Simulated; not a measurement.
ZnSiP₂ (chalcopyrite): measured values beside static-lattice DFT from the program (plane waves, PAW), each functional on its own relaxed cell.

Basis and source of the measured values:
- a, c: room temperature; 293 K; as given in Aaron D. Martinez, Emily L. Warren, Prashun Gorai et al., Energy & Environmental Science (2015), arXiv:1506.05371
- gap: single crystal, optical; temperature not stated; as given in Aaron D. Martinez, Emily L. Warren, Prashun Gorai et al., Energy & Environmental Science (2015), arXiv:1506.05371

```csv
quantity,measured,LDA,PBEsol,r²SCAN
a (Å),5.399,…,5.353,5.377
c (Å),10.450,…,10.446,10.466
gap (eV),2.10,…,1.16,1.55
```

Question: Complete the blanks.

Answer: 
- a (Å), LDA: 5.306
- c (Å), LDA: 10.381
- gap (eV), LDA: 1.11

Where the basis is not the static lattice, differences also hold thermal and zero-point effects, which the calculations leave out.

All cells were relaxed under the symmetry of their starts (and spin orders); stability against distortions was not tested throughout.

Potentials: the later of the program's two PAW sets.

The program is a plane-wave DFT code.
